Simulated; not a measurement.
With HSE06 in a plane-wave PAW code, BaTiO₃ in the tetragonal phase (P4mm; Ba on 1b, Ti on 1a, O on 2c, O on 1a) relaxes to a = 3.950 Å, c = 4.139 Å.

It is gapped at this level: 3.37 eV (indirect). The valence maximum lies at A and the conduction minimum at Γ. Gap from HSE06 with spin–orbit coupling: 3.37 eV (at the special points and the edges found without it).

The bulk modulus is 93.2 GPa. Bader charges are Ba +1.59, Ti +2.37, O -1.34 to -1.28 e.

Measured, for comparison: gap (eV) 3.26 [optical gap; temperature not stated; as given in Jiangang He, Cesare Franchini, Journal of Physics Condensed Matter (2017), arXiv:1706.08159] against 3.37 (3.37 with spin–orbit coupling). The calculation is for a static lattice.

Symmetry was held in the HSE06 relaxation. No spin polarisation was allowed. The hybrid was solved on a coarse mesh, the path and, where they were found, the r²SCAN edge points; its band edges are the extreme levels among these. Scalar-relativistic: spin–orbit coupling is off unless named, which matters more the heavier the elements.

Potentials: the earlier of the program's two PAW sets. The files were generated under PBE; for other functionals the program regenerates the frozen cores, and for LDA and PBEsol the local potential too.
